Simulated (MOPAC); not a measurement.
**MNDOD run of C4H8O (isobutyraldehyde)**

What is the adiabatic ionisation energy of C4H8O (isobutyraldehyde) at MNDOD? 

The results are computed with MOPAC 23.2.5.

2 further runs of the same task are left out: 2 set aside as unsound or not needed.

**Experimental background.**

CRC Handbook of Chemistry and Physics quotes, for the gas at 298.15 K: heat of formation -51.6 kcal/mol.

The results are compared with them further down.

## (1) The system as given

The species is C4H8O (13 atoms), meant as a singlet with charge 0. As SMILES, `CC(C)C=O`. All atoms were displaced at random from a relaxed shape. The run starts from this shape.

Bond lengths: C1–C2 1.554 Å, C2–C3 1.518 Å, C2–C4 1.506 Å, C4–O5 1.204 Å, C1–H6 1.073 Å, C1–H7 1.082 Å, C1–H8 1.069 Å, C2–H9 1.101 Å, C3–H10 1.109 Å, C3–H11 1.078 Å, C3–H12 1.089 Å, C4–H13 1.101 Å. Some angles: C1–C2–C3 111.7°, C1–C2–C4 108.5°, C3–C2–C4 111.8°, C2–C4–O5 125.5°, C1–C2–H9 108.4°, C3–C2–H9 109.3°, C4–C2–H9 106.9°, C2–C1–H6 109.2°, C2–C1–H7 110.3°, C2–C1–H8 109.6°.

## (2) A structure relaxation at MNDOD

The input, input.mop:

```
mndod mullik bonds disp cycles=300 gnorm=0.02 aux(precision=6) t=10m threads=1
optimise of C4H8O

C     -1.400526    -0.062413     0.166873
C      0.132171    -0.313164     0.230379
C      0.756373    -0.332820    -1.152870
C      0.752612     0.741083     1.109656
O      1.733002     1.386917     0.841404
H     -1.866105    -0.857846    -0.382878
H     -1.820666    -0.056722     1.163852
H     -1.590037     0.885551    -0.290085
H      0.305804    -1.282382     0.722656
H      0.574540     0.634358    -1.664016
H      1.820590    -0.484943    -1.077509
H      0.331305    -1.129760    -1.761264
H      0.271873     0.834064     2.095519
```

On the command line:

```bash
$ mopac input.mop
```

input.out, cut to the lines that bear on the results:

```text
MOPAC v23.2.5
MNDOD CALCULATION RESULTS
[...]
 *  GNORM      - EXIT WHEN GRADIENT NORM DROPS BELOW 0.020
[...]
           Empirical Formula: C4 H8 O  =    13 atoms
      MOLECULAR POINT GROUP   :   C1
[...]
 CYCLE:     1 TIME:   0.004 TIME LEFT: 10.00M  GRAD.:   109.129 HEAT: -44.17895
[...]
 CYCLE:   132 TIME:   0.004 TIME LEFT: 10.00M  GRAD.:     0.050 HEAT: -50.30400
[...]
     SCF FIELD WAS ACHIEVED
[...]
                              SUM =        -50.30397 KCAL/MOL = FINAL HEAT OF FORMATION
          TOTAL ENERGY            =       -947.60104 EV
          ELECTRONIC ENERGY       =      -3277.50744 EV
          CORE-CORE REPULSION     =       2329.90640 EV
          COSMO AREA              =        119.57 SQUARE ANGSTROMS
          COSMO VOLUME            =        108.12 CUBIC ANGSTROMS
          GRADIENT NORM           =          0.04979          =       0.01381 PER ATOM
          IONIZATION POTENTIAL    =         10.738932 EV
          HOMO LUMO ENERGIES (EV) =        -10.739  0.809
          NO. OF FILLED LEVELS    =         15
          MOLECULAR WEIGHT        =         72.1066         POINT GROUP:  Cs
[...]
                             CARTESIAN COORDINATES
   1    C       -1.342503378     0.114355362     0.130927858
   2    C        0.129955509    -0.331519088     0.214347823
   3    C        0.792111133    -0.506080326    -1.165886138
   4    C        0.955007238     0.575611883     1.139485932
   5    O        1.189122253     1.757789344     0.948073252
   6    H       -1.946448723    -0.634967480    -0.420422452
   7    H       -1.783426335     0.210394370     1.144442266
   8    H       -1.461086072     1.088006515    -0.384388920
   9    H        0.129081754    -1.343135133     0.696631801
  10    H        0.797734351     0.432637332    -1.754444790
  11    H        1.842654175    -0.846171973    -1.058604197
  12    H        0.257277856    -1.274197259    -1.761000772
  13    H        1.343746484     0.054590001     2.040452333
[...]
              NET ATOMIC CHARGES AND DIPOLE CONTRIBUTIONS
  ATOM NO.   TYPE          CHARGE      No. of ELECS.   s-Pop       p-Pop
    1          C           0.046317        3.9537     1.22017     2.73351
    2          C          -0.114280        4.1143     1.22468     2.88960
    3          C           0.046332        3.9537     1.22017     2.73350
    4          C           0.263252        3.7367     1.25273     2.48402
    5          O          -0.285913        6.2859     1.88366     4.40225
    6          H          -0.001199        1.0012     1.00120
    7          H          -0.004638        1.0046     1.00464
    8          H           0.009251        0.9907     0.99075
    9          H           0.021744        0.9783     0.97826
   10          H           0.009331        0.9907     0.99067
   11          H          -0.004637        1.0046     1.00464
   12          H          -0.001250        1.0012     1.00125
[...]
 DIPOLE           X         Y         Z       TOTAL
 POINT-CHG.    -0.525    -1.634    -0.067     1.718
 HYBRID        -0.065    -0.543     0.158     0.569
 SUM           -0.590    -2.177     0.091     2.258
[...]
 * JOB ENDED NORMALLY *
[...]
```

It took 0.22 s on 1 thread of Intel Xeon 6975P-C (Granite Rapids), shared host.

Step by step:

| step | energy from the first frame kept (eV) | largest force (eV/Å) |
| --- | --- | --- |
| 0 | 0.0000 | 2.2714 |
| 6 | -0.2076 | 0.3501 |
| 12 | -0.2268 | 0.3448 |
| 18 | -0.2314 | 0.0629 |
| 24 | -0.2335 | 0.0556 |
| 30 | -0.2390 | 0.1636 |
| 36 | -0.2447 | 0.4839 |
| 42 | -0.2483 | 0.3265 |
| 48 | -0.2537 | 0.0352 |
| 54 | -0.2609 | 0.0592 |
| 60 | -0.2623 | 0.0596 |
| 66 | -0.2635 | 0.0287 |
| 72 | -0.2640 | 0.0207 |
| 78 | -0.2649 | 0.0175 |
| 84 | -0.2653 | 0.0043 |
| 90 | -0.2654 | 0.0091 |
| 96 | -0.2655 | 0.0408 |
| 102 | -0.2656 | 0.0033 |
| 108 | -0.2656 | 0.0121 |
| 114 | -0.2656 | 0.0061 |
| 120 | -0.2656 | 0.0125 |
| 126 | -0.2656 | 0.0041 |
| 131 | -0.2656 | 0.0009 |

After the run. Bond lengths: C1–C2 1.541 Å, C2–C3 1.541 Å, C2–C4 1.536 Å, C4–O5 1.220 Å, C1–H6 1.109 Å, C1–H7 1.109 Å, C1–H8 1.108 Å, C2–H9 1.121 Å, C3–H10 1.108 Å, C3–H11 1.109 Å, C3–H12 1.109 Å, C4–H13 1.111 Å. Some angles: C1–C2–C3 113.3°, C1–C2–C4 112.0°, C3–C2–C4 112.1°, C2–C4–O5 125.5°, C1–C2–H9 106.5°, C3–C2–H9 106.5°, C4–C2–H9 105.9°, C2–C1–H6 110.6°, C2–C1–H7 110.8°, C2–C1–H8 112.4°.

## (3) The doublet cation: a structure relaxation at MNDOD

The input, c4h8o.mop:

```
MNDOD GNORM=0.05 CYCLES=300 CHARGE=1 DISP UHF AUX(PRECISION=9) THREADS=1
job C4H8O

C -1.342503 1 0.114355 1 0.130928 1
C 0.129956 1 -0.331519 1 0.214348 1
C 0.792111 1 -0.506080 1 -1.165886 1
C 0.955007 1 0.575612 1 1.139486 1
O 1.189122 1 1.757789 1 0.948073 1
H -1.946449 1 -0.634967 1 -0.420422 1
H -1.783426 1 0.210394 1 1.144442 1
H -1.461086 1 1.088007 1 -0.384389 1
H 0.129082 1 -1.343135 1 0.696632 1
H 0.797734 1 0.432637 1 -1.754445 1
H 1.842654 1 -0.846172 1 -1.058604 1
H 0.257278 1 -1.274197 1 -1.761001 1
H 1.343746 1 0.054590 1 2.040452 1
```

On the command line:

```bash
$ mopac c4h8o.mop
```

c4h8o.out, cut to the lines that bear on the results:

```text
MOPAC v23.2.5
MNDOD CALCULATION RESULTS
[...]
 *  GNORM      - EXIT WHEN GRADIENT NORM DROPS BELOW 0.050
[...]
           Empirical Formula: C4 H8 O  =    13 atoms
      MOLECULAR POINT GROUP   :   Cs
[...]
 CYCLE:     1 TIME:   0.004 TIME LEFT:  2.00D  GRAD.:    42.634 HEAT:  181.8623
[...]
 CYCLE:    45 TIME:   0.004 TIME LEFT:  2.00D  GRAD.:     0.045 HEAT:  180.9218
[...]
     SCF FIELD WAS ACHIEVED
[...]
                              SUM =        180.92176 KCAL/MOL = FINAL HEAT OF FORMATION
          TOTAL ENERGY            =       -937.57434 EV
          ELECTRONIC ENERGY       =      -3258.48360 EV
          CORE-CORE REPULSION     =       2320.90926 EV
          COSMO AREA              =        120.16 SQUARE ANGSTROMS
          COSMO VOLUME            =        108.76 CUBIC ANGSTROMS
          GRADIENT NORM           =          0.04524          =       0.01255 PER ATOM
          IONIZATION POTENTIAL    =         17.846621 EV
          ALPHA SOMO LUMO (EV)    =        -17.847 -7.067
          BETA  SOMO LUMO (EV)    =        -17.860 -9.252
          NO. OF ALPHA ELECTRONS  =         15
          NO. OF BETA  ELECTRONS  =         14
          MOLECULAR WEIGHT        =         72.1066         POINT GROUP:  Cs
[...]
              NET ATOMIC CHARGES AND DIPOLE CONTRIBUTIONS
  ATOM NO.   TYPE          CHARGE      No. of ELECS.   s-Pop       p-Pop
    1          C           0.004407        3.9956     1.22700     2.76860
    2          C          -0.018812        4.0188     1.25236     2.76645
    3          C           0.004324        3.9957     1.22699     2.76869
    4          C           0.257287        3.7427     1.32121     2.42151
    5          O           0.157488        5.8425     1.88676     3.95575
    6          H           0.069895        0.9301     0.93011
    7          H           0.031072        0.9689     0.96893
    8          H           0.040943        0.9591     0.95906
    9          H           0.083104        0.9169     0.91690
   10          H           0.040808        0.9592     0.95919
   11          H           0.031205        0.9688     0.96880
   12          H           0.069874        0.9301     0.93013
[...]
 DIPOLE           X         Y         Z       TOTAL
 POINT-CHG.     1.284    -0.439     2.348     2.711
 HYBRID         0.235    -0.160     0.468     0.548
 SUM            1.519    -0.599     2.816     3.255
[...]
 * JOB ENDED NORMALLY *
[...]
```

It took 0.1 s on 1 thread of Intel Xeon 6975P-C (Granite Rapids), shared host.

The path in brief:

| step | energy from the first frame kept (eV) | largest force (eV/Å) |
| --- | --- | --- |
| 0 | 0.0000 | 1.3476 |
| 2 | -0.0346 | 0.5301 |
| 4 | -0.0387 | 0.1305 |
| 6 | -0.0393 | 0.1503 |
| 8 | -0.0398 | 0.0992 |
| 10 | -0.0399 | 0.1165 |
| 12 | -0.0400 | 0.1119 |
| 14 | -0.0403 | 0.0556 |
| 16 | -0.0404 | 0.0404 |
| 18 | -0.0406 | 0.0173 |
| 20 | -0.0406 | 0.0113 |
| 22 | -0.0406 | 0.0080 |
| 24 | -0.0406 | 0.0058 |
| 26 | -0.0407 | 0.0043 |
| 28 | -0.0407 | 0.0071 |
| 30 | -0.0407 | 0.0043 |
| 32 | -0.0408 | 0.0133 |
| 34 | -0.0408 | 0.0024 |
| 36 | -0.0408 | 0.0055 |
| 38 | -0.0408 | 0.0023 |
| 40 | -0.0408 | 0.0010 |
| 42 | -0.0408 | 0.0017 |
| 44 | -0.0408 | 0.0008 |

After the run. Bond lengths: C1–C2 1.543 Å, C2–C3 1.543 Å, C2–C4 1.580 Å, C4–O5 1.222 Å, C1–H6 1.110 Å, C1–H7 1.108 Å, C1–H8 1.107 Å, C2–H9 1.118 Å, C3–H10 1.107 Å, C3–H11 1.108 Å, C3–H12 1.110 Å, C4–H13 1.123 Å. Some angles: C1–C2–C3 115.3°, C1–C2–C4 110.1°, C3–C2–C4 110.2°, C2–C4–O5 125.2°, C1–C2–H9 108.5°, C3–C2–H9 108.5°, C4–C2–H9 103.7°, C2–C1–H6 108.7°, C2–C1–H7 111.1°, C2–C1–H8 112.6°.

## (4) Outcome

Level: MNDOD.

| quantity | value |
| --- | --- |
| run 1, MNDOD: total energy at the end | -34.82370 Eh |
| run 1, MNDOD: dipole moment | 2.26 D |
| run 1, MNDOD: HOMO energy | -10.74 eV |
| run 1, MNDOD: LUMO energy | 0.81 eV |
| run 1, MNDOD: HOMO–LUMO gap | 11.55 eV |
| run 1, MNDOD: heat of formation | -50.3 kcal/mol |
| doublet cation: total energy at the end | -34.45522 Eh |
| doublet cation: HOMO energy (over α and β) | -17.85 eV |
| doublet cation: LUMO energy (over α and β) | -9.25 eV |
| doublet cation: heat of formation | 180.9 kcal/mol |
| doublet cation: ⟨S²⟩ | 0.768 |
| adiabatic ionisation energy (to the doublet cation, no zero-point term) | 10.027 eV |

The adiabatic ionisation energy (to the doublet cation, no zero-point term) is 10.03 eV (231 kcal/mol). The optimisation (run 1, MNDOD) took 131 steps and changed the energy by -0.266 eV. The measured heat of formation at 298 K is -51.6 kcal/mol (CRC Handbook of Chemistry and Physics); the method is off by +1.2 kcal/mol. The optimisation (doublet cation) took 44 steps and changed the energy by -0.041 eV.
